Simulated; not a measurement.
# SiH₄ (singlet): PBE-QIDH, RKS PBE0, RPA-PBE over a scan of the distance H1–H2 along a hydrogen transfer, 6-31G, part 2 of 2

Gaussian basis; 6-31G, all electrons in the functionals, frozen cores in the correlation of double hybrids and RPA.

## Step 8: RKS PBE0, 0.930 Å

File in.yaml:

```yaml
crystal:
  periodic: [false, false, false]
  atoms:
    - {symbol: H, position_ang: [-2.723731, 0.054876, 0.000000]}
    - {symbol: H, position_ang: [-1.793731, 0.054876, 0.000000]}
    - {symbol: Si, position_ang: [0.110269, 0.054876, 0.000000]}
    - {symbol: H, position_ang: [0.722449, -0.819409, 1.090012]}
    - {symbol: H, position_ang: [0.722449, -0.819409, -1.090012]}
basis:
  gaussian: {orbitals: 6-31G}
hamiltonian: {xc: {name: PBE0}}
```

Launch:

```
> dft run in.yaml --threads 1 --pin off --events-out ev --progress --plain --max-ram 2393MiB
```

The log of the run:

```text
Functional definition: PBE0
  name "PBE0"
  cite "Adamo & Barone, J. Chem. Phys. 110, 6158 (1999) doi:10.1063/1.478522"
  cite "Perdew, Burke & Ernzerhof, Phys. Rev. Lett. 77, 3865 (1996) doi:10.1103/PhysRevLett.77.3865"
  parent pbe
  parameter a = 0.25
  parameter kappa = 0.804
  parameter beta = 0.06672455060314922
  exchange = (1 - a)*pbe_x(kappa = kappa, mu = beta*pi^2/3) + a*exact_x
  correlation = pbe_c(beta = beta)
268 factors; integrals over basis functions are off by at most 6.9e-4 eV
mean field evaluation 1: about -7934.2422 eV, gradient 4.7e0 eV
mean field evaluation 2: about -7934.3337 eV, gradient 1.3e0 eV
mean field evaluation 4: about -7934.3361 eV, gradient 2.8e-1 eV
mean field evaluation 8: about -7934.3365 eV, gradient 1.8e-3 eV
mean field -7934.33654424 eV, -291.5814899144 hartree, gradient 8.2e-6 eV, S^2 0.000000; 0 other end points of the search recorded, 0 dependent functions left out
reference -7934.33656443 eV, -291.5814906562 hartree; 9, 9 occupied and 12, 12 virtual orbitals, 268 factors
Total energy: -7934.33656443 eV, -291.5814906562 hartree
```

It took 0.21 s on 1 thread of Intel Xeon 6975P-C, shared host.

From 0.745 Å: +8.2 kcal/mol.

## Step 9: RKS PBE0, 1.023 Å

File in.yaml:

```yaml
crystal:
  periodic: [false, false, false]
  atoms:
    - {symbol: H, position_ang: [-2.726650, 0.054876, 0.000000]}
    - {symbol: H, position_ang: [-1.703650, 0.054876, 0.000000]}
    - {symbol: Si, position_ang: [0.107350, 0.054876, 0.000000]}
    - {symbol: H, position_ang: [0.719531, -0.819409, 1.090012]}
    - {symbol: H, position_ang: [0.719531, -0.819409, -1.090012]}
basis:
  gaussian: {orbitals: 6-31G}
hamiltonian: {xc: {name: PBE0}}
```

Launched as before.

The log of the run:

```text
Functional definition: PBE0
  name "PBE0"
  cite "Adamo & Barone, J. Chem. Phys. 110, 6158 (1999) doi:10.1063/1.478522"
  cite "Perdew, Burke & Ernzerhof, Phys. Rev. Lett. 77, 3865 (1996) doi:10.1103/PhysRevLett.77.3865"
  parent pbe
  parameter a = 0.25
  parameter kappa = 0.804
  parameter beta = 0.06672455060314922
  exchange = (1 - a)*pbe_x(kappa = kappa, mu = beta*pi^2/3) + a*exact_x
  correlation = pbe_c(beta = beta)
268 factors; integrals over basis functions are off by at most 6.5e-4 eV
mean field evaluation 1: about -7933.9275 eV, gradient 4.7e0 eV
mean field evaluation 2: about -7934.0107 eV, gradient 1.8e0 eV
mean field evaluation 4: about -7934.0318 eV, gradient 1.4e-1 eV
mean field evaluation 8: about -7934.0268 eV, gradient 1.9e-3 eV
mean field -7934.02678855 eV, -291.5701066027 hartree, gradient 4.6e-5 eV, S^2 0.000000; 0 other end points of the search recorded, 0 dependent functions left out
reference -7934.02680919 eV, -291.5701073613 hartree; 9, 9 occupied and 12, 12 virtual orbitals, 268 factors
Total energy: -7934.02680919 eV, -291.5701073613 hartree
```

Run time: 0.33 s. Hardware: 1 thread of Intel Xeon 6975P-C, shared host.

From 0.745 Å: +15.3 kcal/mol.

## Step 10: RPA-PBE, 0.745 Å

File in.yaml:

```yaml
crystal:
  periodic: [false, false, false]
  atoms:
    - {symbol: H, position_ang: [-2.717925, 0.054876, 0.000000]}
    - {symbol: H, position_ang: [-1.972925, 0.054876, 0.000000]}
    - {symbol: Si, position_ang: [0.116075, 0.054876, 0.000000]}
    - {symbol: H, position_ang: [0.728255, -0.819409, 1.090012]}
    - {symbol: H, position_ang: [0.728255, -0.819409, -1.090012]}
basis:
  gaussian: {orbitals: 6-31G}
magnetization: {spin_polarized: true, initial_magnetization: 0}
hamiltonian: {xc: {name: PBE}}
correlation: {method: rpa, electrons: outside_noble_gas}
```

Same command.

The log of the run:

```text
Functional definition: PBE
  name "PBE"
  cite "Perdew, Burke & Ernzerhof, Phys. Rev. Lett. 77, 3865 (1996) doi:10.1103/PhysRevLett.77.3865"
  parent pbe
  parameter kappa = 0.804
  parameter beta = 0.06672455060314922
  exchange = pbe_x(kappa = kappa, mu = beta*pi^2/3)
  correlation = pbe_c(beta = beta)
268 factors; integrals over basis functions are off by at most 9.3e-4 eV
mean field evaluation 1: about -7933.5186 eV, gradient 6.9e0 eV
mean field evaluation 2: about -7933.5060 eV, gradient 6.9e0 eV
mean field evaluation 4: about -7933.7978 eV, gradient 2.7e0 eV
mean field evaluation 8: about -7933.9499 eV, gradient 1.7e-2 eV
mean field evaluation 16: about -7932.4456 eV, gradient 2.7e0 eV
mean field -7933.94988436 eV, -291.5672804257 hartree, gradient 6.2e-6 eV, S^2 0.000000; 2 other end points of the search recorded, 0 dependent functions left out
5 core orbitals not correlated: weight in the atoms' cores, before any rotation towards them, 1.000 or more for the frozen orbitals, at most 0.000 for the correlated occupied ones
reference -7920.35318389 eV, -291.0676108997 hartree; 4, 4 occupied and 12, 12 virtual orbitals, 268 factors
Total energy: -7924.64489536 eV, -291.2253283874 hartree
```

It took 0.45 s on 1 thread of Intel Xeon 6975P-C, shared host.

From the report: ⟨S²⟩ of the determinant 0.000 (pure singlet: 0.00).

## Step 11: RPA-PBE, 0.838 Å

File in.yaml:

```yaml
crystal:
  periodic: [false, false, false]
  atoms:
    - {symbol: H, position_ang: [-2.720844, 0.054876, 0.000000]}
    - {symbol: H, position_ang: [-1.882844, 0.054876, 0.000000]}
    - {symbol: Si, position_ang: [0.113156, 0.054876, 0.000000]}
    - {symbol: H, position_ang: [0.725337, -0.819409, 1.090012]}
    - {symbol: H, position_ang: [0.725337, -0.819409, -1.090012]}
basis:
  gaussian: {orbitals: 6-31G}
magnetization: {spin_polarized: true, initial_magnetization: 0}
hamiltonian: {xc: {name: PBE}}
correlation: {method: rpa, electrons: outside_noble_gas}
```

The command is unchanged.

The log of the run:

```text
Functional definition: PBE
  name "PBE"
  cite "Perdew, Burke & Ernzerhof, Phys. Rev. Lett. 77, 3865 (1996) doi:10.1103/PhysRevLett.77.3865"
  parent pbe
  parameter kappa = 0.804
  parameter beta = 0.06672455060314922
  exchange = pbe_x(kappa = kappa, mu = beta*pi^2/3)
  correlation = pbe_c(beta = beta)
268 factors; integrals over basis functions are off by at most 7.9e-4 eV
mean field evaluation 1: about -7933.5119 eV, gradient 6.4e0 eV
mean field evaluation 2: about -7933.5012 eV, gradient 6.4e0 eV
mean field evaluation 4: about -7933.7070 eV, gradient 3.1e0 eV
mean field evaluation 8: about -7933.8877 eV, gradient 2.4e-2 eV
mean field evaluation 16: about -7929.0542 eV, gradient 4.2e0 eV
mean field -7933.88773744 eV, -291.5649965687 hartree, gradient 3.4e-6 eV, S^2 0.000000; 2 other end points of the search recorded, 0 dependent functions left out
5 core orbitals not correlated: weight in the atoms' cores, before any rotation towards them, 1.000 or more for the frozen orbitals, at most 0.000 for the correlated occupied ones
reference -7920.09486710 eV, -291.0581179328 hartree; 4, 4 occupied and 12, 12 virtual orbitals, 268 factors
Total energy: -7924.49602424 eV, -291.2198574747 hartree
```

It took 0.66 s on 1 thread of Intel Xeon 6975P-C, shared host.

From the report: ⟨S²⟩ of the determinant 0.000 (pure singlet: 0.00).

From 0.745 Å: +3.4 kcal/mol.

## Step 12: RPA-PBE, 0.930 Å

File in.yaml:

```yaml
crystal:
  periodic: [false, false, false]
  atoms:
    - {symbol: H, position_ang: [-2.723731, 0.054876, 0.000000]}
    - {symbol: H, position_ang: [-1.793731, 0.054876, 0.000000]}
    - {symbol: Si, position_ang: [0.110269, 0.054876, 0.000000]}
    - {symbol: H, position_ang: [0.722449, -0.819409, 1.090012]}
    - {symbol: H, position_ang: [0.722449, -0.819409, -1.090012]}
basis:
  gaussian: {orbitals: 6-31G}
magnetization: {spin_polarized: true, initial_magnetization: 0}
hamiltonian: {xc: {name: PBE}}
correlation: {method: rpa, electrons: outside_noble_gas}
```

Launched as before.

The log of the run:

```text
Functional definition: PBE
  name "PBE"
  cite "Perdew, Burke & Ernzerhof, Phys. Rev. Lett. 77, 3865 (1996) doi:10.1103/PhysRevLett.77.3865"
  parent pbe
  parameter kappa = 0.804
  parameter beta = 0.06672455060314922
  exchange = pbe_x(kappa = kappa, mu = beta*pi^2/3)
  correlation = pbe_c(beta = beta)
268 factors; integrals over basis functions are off by at most 6.9e-4 eV
mean field evaluation 1: about -7933.3480 eV, gradient 6.0e0 eV
mean field evaluation 2: about -7933.3373 eV, gradient 6.0e0 eV
mean field evaluation 4: about -7933.5051 eV, gradient 3.2e0 eV
mean field evaluation 8: about -7933.6868 eV, gradient 2.3e-2 eV
mean field evaluation 16: about -7929.0893 eV, gradient 4.2e0 eV
mean field evaluation 32: about -7933.6862 eV, gradient 2.8e-2 eV
mean field -7933.68676651 eV, -291.5576110234 hartree, gradient 6.1e-6 eV, S^2 0.000000; 2 other end points of the search recorded, 0 dependent functions left out
5 core orbitals not correlated: weight in the atoms' cores, before any rotation towards them, 1.000 or more for the frozen orbitals, at most 0.000 for the correlated occupied ones
reference -7919.67836520 eV, -291.0428117704 hartree; 4, 4 occupied and 12, 12 virtual orbitals, 268 factors
Total energy: -7924.21670471 eV, -291.2095926713 hartree
```

Wall time 0.57 s (1 thread of Intel Xeon 6975P-C, shared host).

From the report: ⟨S²⟩ of the determinant 0.000 (pure singlet: 0.00).

From 0.745 Å: +9.9 kcal/mol.

## Step 13: RPA-PBE, 1.023 Å

File in.yaml:

```yaml
crystal:
  periodic: [false, false, false]
  atoms:
    - {symbol: H, position_ang: [-2.726650, 0.054876, 0.000000]}
    - {symbol: H, position_ang: [-1.703650, 0.054876, 0.000000]}
    - {symbol: Si, position_ang: [0.107350, 0.054876, 0.000000]}
    - {symbol: H, position_ang: [0.719531, -0.819409, 1.090012]}
    - {symbol: H, position_ang: [0.719531, -0.819409, -1.090012]}
basis:
  gaussian: {orbitals: 6-31G}
magnetization: {spin_polarized: true, initial_magnetization: 0}
hamiltonian: {xc: {name: PBE}}
correlation: {method: rpa, electrons: outside_noble_gas}
```

Same command.

The log of the run:

```text
Functional definition: PBE
  name "PBE"
  cite "Perdew, Burke & Ernzerhof, Phys. Rev. Lett. 77, 3865 (1996) doi:10.1103/PhysRevLett.77.3865"
  parent pbe
  parameter kappa = 0.804
  parameter beta = 0.06672455060314922
  exchange = pbe_x(kappa = kappa, mu = beta*pi^2/3)
  correlation = pbe_c(beta = beta)
268 factors; integrals over basis functions are off by at most 6.5e-4 eV
mean field evaluation 1: about -7933.1091 eV, gradient 5.8e0 eV
mean field evaluation 2: about -7933.0998 eV, gradient 5.9e0 eV
mean field evaluation 4: about -7933.3948 eV, gradient 1.5e0 eV
mean field evaluation 8: about -7933.4290 eV, gradient 1.8e-2 eV
mean field evaluation 16: about -7933.4230 eV, gradient 2.1e-1 eV
mean field evaluation 32: about -7932.8421 eV, gradient 5.9e0 eV
mean field evaluation 64: about -7933.4283 eV, gradient 1.6e-1 eV
mean field -7933.42920337 eV, -291.5481457525 hartree, gradient 1.6e-6 eV, S^2 0.027030; 4 other end points of the search recorded, 0 dependent functions left out
5 core orbitals not correlated: weight in the atoms' cores, before any rotation towards them, 1.000 or more for the frozen orbitals, at most 0.000 for the correlated occupied ones
reference -7919.21186290 eV, -291.0256681271 hartree; 4, 4 occupied and 12, 12 virtual orbitals, 268 factors
Total energy: -7923.89192959 eV, -291.1976574055 hartree
```

Run time: 1.2 s. Hardware: 1 thread of Intel Xeon 6975P-C, shared host.

From the report: ⟨S²⟩ of the determinant 0.027 (pure singlet: 0.00).

From 0.745 Å: +17.4 kcal/mol.

## Step 14: The comparison

No level is safe as a reference over these points; UCCSD(T) serves as a yardstick only. It comes from earlier runs at the same points. Energies in kcal/mol, counted from 0.745 Å; blanks weren't run or aren't comparable.

```
   level  0.745 Å  0.838 Å  0.930 Å  1.023 Å  1.116 Å
UCCSD(T)      0.0      3.5     10.2     17.8     24.4
PBE-QIDH      0.0      3.7     10.7     18.1         
RKS PBE0      0.0      2.4      8.2     15.3         
 RPA-PBE      0.0      3.4      9.9     17.4
```

Largest miss and mean time a point (UCCSD(T) took 0.53 s a point; shared hosts):

```
   level  largest miss (kcal/mol)    where  time a point
PBE-QIDH                     +0.5  0.930 Å        0.81 s
RKS PBE0                     -2.5  1.023 Å        0.26 s
 RPA-PBE                     -0.4  1.023 Å        0.72 s
```

## Step 15: Outcome

The summary covers parts 1 to 2.

| quantity | value |
| --- | --- |
| span of the UCCSD(T) curve (points where it is known) | 24.4 kcal/mol |
| largest miss, PBE-QIDH | +0.5 kcal/mol (0.930 Å) |
| largest miss, RKS PBE0 | -2.5 kcal/mol (1.023 Å) |
| largest miss, RPA-PBE | -0.4 kcal/mol (1.023 Å) |

In words: Misses are known at 3 of 8 points at best, and only functionals with that many are ranked. Of the functionals, RPA-PBE keep the smallest largest miss at the points compared (at most 0.4 kcal/mol) and RKS PBE0 strays most (2.5 kcal/mol, at 1.023 Å). PBE-QIDH clearly breaks the spin symmetry at some points (⟨S²⟩ up to 0.52 above the pure value), so energy there is bought with a mixed spin. Functionals and the yardstick converge differently with the basis, so part of each miss in 6-31G is the basis. The yardstick itself may be off where one determinant is a poor start.
